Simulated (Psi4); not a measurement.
# B3LYP/aug-cc-pVDZ run of C3H4 (cyclopropene)

Aim: the vertical ionisation energy of C3H4 (cyclopropene) at B3LYP/aug-cc-pVDZ, from 2 runs. 

The results are computed with Psi4 1.11.

**What was measured.**

From NIST CCCBDB, for the gas: dipole moment 0.45 D.

The runs below are set against these values where they give the same quantity.

## (1) The molecule

C3H4: 7 atoms, total charge 0, spin state singlet. As SMILES, `C1=CC1`. The coordinates come from a PBE0-D4/def2-TZVP relaxation.

Bond lengths: C1–C2 1.287 Å, C1–C3 1.498 Å, C2–C3 1.498 Å, C1–H4 1.076 Å, C2–H5 1.076 Å, C3–H6 1.091 Å, C3–H7 1.091 Å. Some angles: C1–C2–C3 64.6°, C2–C1–C3 64.6°, C1–C3–C2 50.9°, C1–C2–H5 149.8°, C3–C2–H5 145.6°, C2–C1–H4 149.8°, C3–C1–H4 145.6°, C1–C3–H6 119.6°, C1–C3–H7 119.6°, C2–C3–H6 119.6°.

## (2) Energy and forces at B3LYP/aug-cc-pVDZ

The input, input.json:

```json
{
 "schema_name": "qcschema_input",
 "schema_version": 1,
 "molecule": {
  "schema_name": "qcschema_molecule",
  "schema_version": 2,
  "symbols": ["C", "C", "C", "H", "H", "H", "H"],
  "geometry": [-1.42124412, -0.46965363, -0.71180314, 0.40623443, 1.05529866, -1.21180577, 0.64458558, -0.371917, 1.22159456, -3.20325586, -1.30678341, -1.22280398, 1.26736372, 2.42376273, -2.4460048, 0.32208492, 0.6009707, 3.00946444, 1.98423133, -1.93167804, 1.3613398],
  "molecular_charge": 0,
  "molecular_multiplicity": 1,
  "fix_symmetry": "c1",
  "fix_com": true,
  "fix_orientation": true
 },
 "driver": "gradient",
 "model": {
  "method": "b3lyp",
  "basis": "aug-cc-pVDZ"
 },
 "keywords": {
  "reference": "rks",
  "puream": true,
  "e_convergence": 1e-09,
  "d_convergence": 1e-08,
  "scf_type": "pk",
  "dft_radial_points": 99,
  "dft_spherical_points": 590
 }
}
```

Launch:

```bash
$ psi4 --qcschema input.json -n 1 --memory 2200MB
```

stdout:

```text
[...]
  Running in c1 symmetry.
[...]
  Nuclear repulsion =   64.112493733963035
[...]
  Multiplicity = 1
[...]
  Nalpha       = 11
  Nbeta        = 11
[...]
    Number of basis functions: 105
[...]
   @RKS iter   1:  -116.26855977575821   -1.13288e-01   7.53243e-03 ADIIS/DIIS
[...]
   @RKS iter  11:  -116.63132774648059   -2.91323e-12   5.18646e-10 DIIS
[...]
    Orbital Energies [Eh]
    ---------------------
    Doubly Occupied:
       1A    -10.204370     2A    -10.203134     3A    -10.197921
       4A     -0.881134     5A     -0.603630     6A     -0.568686
       7A     -0.509321     8A     -0.440074     9A     -0.354054
      10A     -0.301727    11A     -0.257949
[...]
  @RKS Final Energy:  -116.63132774648059
   => Energetics <=
    Nuclear Repulsion Energy =             64.1124937339630350
    One-Electron Energy =                -282.1249474904696513
    Two-Electron Energy =                 115.7270478083978844
    DFT Exchange-Correlation Energy =     -14.3459217983718776
    Empirical Dispersion Energy =           0.0000000000000000
    VV10 Nonlocal Energy =                  0.0000000000000000
    Total Energy =                       -116.6313277464805935
[...]
 Multipole Moments:
 ------------------------------------------------------------------------------------
     Multipole            Electronic (a.u.)      Nuclear  (a.u.)        Total (a.u.)
 ------------------------------------------------------------------------------------
 L = 1.  Multiply by 2.5417464519 to convert [e a0] to [Debye]
 Dipole X            :          1.7667437           -1.8521206           -0.0853768
 Dipole Y            :         -1.0193776            1.0686402            0.0492626
 Dipole Z            :          3.3482921           -3.5100906           -0.1617985
 Magnitude           :                                                    0.1894592
[...]
  -Total Gradient:
     Atom            X                  Y                   Z
    ------   -----------------  -----------------  -----------------
       1        0.013752261404     0.008165928471     0.001313741606
       2       -0.009068432734    -0.010869628312     0.007563592182
       3       -0.004357051906     0.002515450092    -0.008252739461
       4        0.004520336539     0.002064302144     0.001385913535
       5       -0.002101635234    -0.003459335296     0.003197316347
       6        0.000402509969    -0.001906233883    -0.004362380745
       7       -0.003147677145     0.003489337268    -0.000844854022
[...]
```

The result, in JSON:

```text
{
 "driver": "gradient",
 "model": {
  "method": "b3lyp",
  "basis": "aug-cc-pVDZ"
 },
 "success": true,
 "return_result": [0.013752261403653238, 0.008165928471016715, 0.0013137416056186735, -0.009068432733964682, -0.010869628311610952, 0.007563592181615911, -0.004357051906395314, 0.002515450091890265, -0.00825273946119634, 0.004520336539489023, 0.0020643021437150647, 0.0013859135345691137, -0.002101635233734231, -0.003459335295508917, 0.0031973163470095795, 0.00040250996922964327, -0.0019062338825813346, -0.004362380744861644, -0.0031476771451460495, 0.003489337268146833, -0.0008448540221163668],
 "properties": {
  "calcinfo_nbasis": 105,
  "calcinfo_nmo": 105,
  "calcinfo_nalpha": 11,
  "calcinfo_nbeta": 11,
  "calcinfo_natom": 7,
  "nuclear_repulsion_energy": 64.11249373396303,
  "return_energy": -116.6313277464806,
  "return_gradient": [0.013752261403653238, 0.008165928471016715, 0.0013137416056186735, -0.009068432733964682, -0.010869628311610952, 0.007563592181615911, -0.004357051906395314, 0.002515450091890265, -0.00825273946119634, 0.004520336539489023, 0.0020643021437150647, 0.0013859135345691137, -0.002101635233734231, -0.003459335295508917, 0.0031973163470095795, 0.00040250996922964327, -0.0019062338825813346, -0.004362380744861644, -0.0031476771451460495, 0.003489337268146833, -0.0008448540221163668],
  "scf_one_electron_energy": -282.12494749046965,
  "scf_two_electron_energy": 115.72704780839788,
  "scf_xc_energy": -14.345921798371878,
  "scf_dipole_moment": [-0.08537683488087167, 0.04926257989523841, -0.16179854140549477],
  "scf_total_energy": -116.6313277464806,
  "scf_total_gradient": [0.013752261403653238, 0.008165928471016715, 0.0013137416056186735, -0.009068432733964682, -0.010869628311610952, 0.007563592181615911, -0.004357051906395314, 0.002515450091890265, -0.00825273946119634, 0.004520336539489023, 0.0020643021437150647, 0.0013859135345691137, -0.002101635233734231, -0.003459335295508917, 0.0031973163470095795, 0.00040250996922964327, -0.0019062338825813346, -0.004362380744861644, -0.0031476771451460495, 0.003489337268146833, -0.0008448540221163668],
  "scf_iterations": 11
 }
}
```

It took 39 s on 1 thread of Intel Xeon Platinum 8259CL at 2.50GHz (Skylake/Cascade Lake), shared host; peak memory 1.1 GiB.

## (3) The doublet cation at the same level

The input, input.in:

```
memory 2200 MB

molecule {
  1 2
  C     -0.752090    -0.248530    -0.376670
  C      0.214970     0.558440    -0.641260
  C      0.341100    -0.196810     0.646440
  H     -1.695090    -0.691520    -0.647080
  H      0.670660     1.282600    -1.294370
  H      0.170440     0.318020     1.592540
  H      1.050010    -1.022200     0.720390
  symmetry c1
  no_reorient
  no_com
}

set basis aug-cc-pVDZ
set reference uks
set puream true
set e_convergence 1e-09
set d_convergence 1e-08
set scf_type pk
set dft_radial_points 99
set dft_spherical_points 590
set maxiter 100

result, w = gradient("b3lyp", return_wfn=True)
oeprop(w, "DIPOLE", "MAYER_INDICES", "LOWDIN_CHARGES", title="B3LYP")
```

Launch:

```bash
$ psi4 -n 1 input.in input.out
```

input.out, shortened:

```text
[...]
  Running in c1 symmetry.
[...]
  Nuclear repulsion =   64.112493711741237
[...]
  Multiplicity = 2
[...]
  Nalpha       = 11
  Nbeta        = 10
[...]
    Number of basis functions: 105
[...]
   @UKS iter   1:  -116.10493708557374    5.03351e-02   5.27400e-03 DIIS/ADIIS
[...]
   @UKS iter  11:  -116.27317521181131   -4.84590e-12   8.22754e-09 DIIS
[...]
   @S^2 Observed:                7.527429264E-01
[...]
  @UKS Final Energy:  -116.27317521181131
   => Energetics <=
    Nuclear Repulsion Energy =             64.1124937117412372
    One-Electron Energy =                -275.6866271954395984
    Two-Electron Energy =                 109.3920118133418242
    DFT Exchange-Correlation Energy =     -14.0910535414547802
    Empirical Dispersion Energy =           0.0000000000000000
    VV10 Nonlocal Energy =                  0.0000000000000000
    Total Energy =                       -116.2731752118113064
  UHF NO Occupations:
  HONO-2 :    9  A 1.9997199
  HONO-1 :   10  A 1.9994681
[...]
  -Total Gradient:
     Atom            X                  Y                   Z
    ------   -----------------  -----------------  -----------------
       1        0.054508273854     0.062538543069    -0.041127129568
       2       -0.078679633950    -0.048592891350    -0.004680358323
       3        0.027519335967    -0.015877056105     0.052156801025
       4        0.008986380019     0.003499739530     0.003693953369
       5       -0.003313808678    -0.006772307559     0.007055906863
       6        0.000560451443    -0.005130571130    -0.013579959688
       7       -0.009580688480     0.010334364451    -0.003518625600
[...]
 Multipole Moments:
 ------------------------------------------------------------------------------------
     Multipole            Electronic (a.u.)      Nuclear  (a.u.)        Total (a.u.)
 ------------------------------------------------------------------------------------
 L = 1.  Multiply by 2.5417464519 to convert [e a0] to [Debye]
 Dipole X            :          1.6964354           -1.8521206           -0.1556852
 Dipole Y            :         -0.9788145            1.0686401            0.0898256
 Dipole Z            :          3.2150403           -3.5100907           -0.2950504
 Magnitude           :                                                    0.3454870
[...]
```

Run time: 54 s. Hardware: 1 thread of Intel Xeon Platinum 8259CL at 2.50GHz (Skylake/Cascade Lake), shared host; peak memory 1.1 GiB.

## (4) Results

Level: B3LYP/aug-cc-pVDZ.

| quantity | value |
| --- | --- |
| singlet C3H4: total energy | -116.63133 Eh |
| singlet C3H4: dipole moment | 0.48 D |
| singlet C3H4: HOMO energy | -7.02 eV |
| singlet C3H4: LUMO energy | -0.29 eV |
| singlet C3H4: HOMO–LUMO gap | 6.73 eV |
| singlet C3H4: largest force on an atom | 0.825 eV/Å |
| doublet cation: total energy | -116.27318 Eh |
| doublet cation: HOMO energy (highest over α and β) | -15.58 eV |
| doublet cation: LUMO energy (lowest over α and β) | -12.51 eV |
| doublet cation: ⟨S²⟩ | 0.753 |
| doublet cation: largest force on an atom | 4.761 eV/Å |
| vertical ionisation energy (to the doublet cation) | 9.746 eV |

What this shows: The vertical ionisation energy comes to 9.75 eV (940 kJ/mol). The largest force (singlet C3H4) is 0.83 eV/Å: the shape isn't a stationary point for this species at this level. −ε(HOMO) before ionisation, 7.02 eV, is 2.73 eV below this ionisation energy. At B3LYP/aug-cc-pVDZ: The measured dipole moment is 0.45 D (NIST CCCBDB); the computed value is 0.03 D (7 %) too high. With no_com the log's rotational constants are taken about the origin, not the centre of mass, so they aren't the molecule's.
